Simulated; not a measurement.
Reaction: C3H3N (SMILES C=CC#N) → C2H3 (SMILES C=[CH], doublet) + CN (SMILES [C]#N, doublet) (the C-C bond breaks)
Each species at its own B3LYP-D3(BJ)/def2-TZVP minimum.

Property: bond dissociation energy (enthalpy at 298 K, B3LYP-D3(BJ) rigid-rotor harmonic-oscillator terms), in kJ/mol. Radicals and triplets start from unrestricted determinants; spin-orbit coupling is neglected. CBS(X,Y): correlation extrapolated as X^-3, Hartree-Fock from the larger set. A bracket is a step between two methods taken in the basis named. Functionals run without relativity, which enters their misses. '+ core + X2C': CCSD(T) terms for core correlation (cc-pwCVTZ) and scalar relativity (cc-pVTZ-DK). The restricted determinant of C3H3N (C=CC#N, singlet) is unstable towards broken spin symmetry in at least one set run. The UHF reference of C2H3 ([CH]=C, doublet) is spin-contaminated (<S^2> up to 0.19 over the pure value in the sets run). The UHF reference of CN ([C]#N, doublet) is spin-contaminated (<S^2> up to 0.37 over the pure value in the sets run).

From measured enthalpies of formation at 298 K: 133.3 kcal/mol (G2/97 table in ASE (Curtiss et al.)). The calculations leave out spin-orbit terms.

Question: What does PBE/def2-TZVPD give here, and how do the other levels compare?

Answer: PBE gives 549.6 kJ/mol, 8.1 kJ/mol below it. Errors of the others: r2SCAN/def2-TZVPD -21.2; B3LYP/def2-TZVPD -10.8; PBE0/def2-TZVPD 3.9; CCSD(T)/CBS(cc-pVTZ,cc-pVQZ) + core + X2C 1.2; CCSD(T)/CBS(cc-pVTZ,cc-pVQZ) + [CCSDT(Q) - CCSD(T)]/cc-pVDZ + core + X2C -7.6 kJ/mol. Nearer than PBE to this measured value: PBE0/def2-TZVPD, CCSD(T)/CBS(cc-pVTZ,cc-pVQZ) + core + X2C. PBE and the level with the CCSDT(Q) step nearly coincide, too close to rank. The measured enthalpies of formation, that of C3H3N above all, may themselves be off by several kJ/mol, so the small errors here don't show which level is better. The CCSDT(Q) step is large because the UHF references of the radicals, CN above all, are spin-contaminated.
